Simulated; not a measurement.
SnPt (NiAs type, P6_3/mmc), DFT-LDA with PAW potentials, all energies at zero smearing, with the estimated change up to a 700 eV cutoff added, with one set of potentials and settings (totals compare only within such a set). Cell of 4 atoms (2 Sn, 2 Pt): -36251.430 eV.

```json
[
 {"element": "Sn", "reference phase": "I4_1/amd, 2 atoms in the cell", "E (eV/atom)": "-5879.5359"},
 {"element": "Pt", "reference phase": "Fm-3m, 1 atoms in the cell", "E (eV/atom)": "-12244.9860"}
]
```

Formation energy per atom, worked out: (-36251.430 − 2×(-5879.5359) − 2×(-12244.9860))/4 = -0.597 eV/atom (-58 kJ per mol of atoms), at 0 K, without zero-point energy or fitted corrections.

Measured, for comparison: ΔH_f (eV/atom) -0.61 [room temperature; 298 K; as given in Amanda Wang, Ryan Kingsbury, Matthew McDermott et al., Scientific Reports (2021), doi:10.1038/s41598-021-94550-5] against -0.60. The calculation is for a static lattice.

The first step of the workflow began from a Materials Project structure, measured or hypothetical; the Crystallography Open Database files this formula in space group No. 194, but the cells were not matched. Whether it is the stable phase at ambient conditions was not checked. The cell was relaxed with LDA under the symmetry of its start; whether a distortion lowers the energy is not shown. The run is not spin-polarised. The references are the lowest solids computed at this level, not always the standard phases. Spin–orbit coupling is left out wherever it is not named.

Potentials: the later of the program's two PAW sets.
